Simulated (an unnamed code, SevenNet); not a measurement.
**Bulk modulus of skutterudite CoSb3: levels of theory against measurement**

Reference value: 95 ± 5 GPa (measured, room temperature, not corrected to a static lattice, sources range from 85.0 to 95.0; as tabulated in Alexeev et al. (2016), arXiv:1601.07731).

| level (code) | value (GPa) | cell (Å³/atom) |
|---|---|---|
| SevenNet-0 (SevenNet) | 81.5 | 23.78 |
| LDA (unnamed code) | (withheld) | 22.14 |
| PBE (unnamed code) | 84.7 | 23.68 |
| PBEsol (unnamed code) | 96.8 | 22.67 |
| r²SCAN (unnamed code) | 92.0 | 23.21 |

**Question.** What belongs in the gaps?

**Answer.** 
- LDA (unnamed code), value (GPa): 103

Differences against the reference: SevenNet-0 -14.2 %, LDA +8.4 %, PBE -10.8 %, PBEsol +1.9 %, r²SCAN -3.2 %.

The reference is not for a static lattice or low temperature, so close values are not ranked against it.

The reference has no zero-point or thermal correction, while the calculations are for a static lattice, so the differences are not the levels' errors alone. A static lattice is as a rule stiffer than a warm one, by over a tenth in soft solids. The crystal itself was run without spin with LDA, PBE, PBEsol, r²SCAN. Each level is taken at its own relaxed cell. Cutoffs differ between the levels. The unnamed code's density-functional and Hartree–Fock values are scalar-relativistic unless marked +SOC, with PAW data made under PBE.

Machine-learned potentials (SevenNet-0) are trained on DFT data, which may include these solids.

Differences are worked out from the printed values.
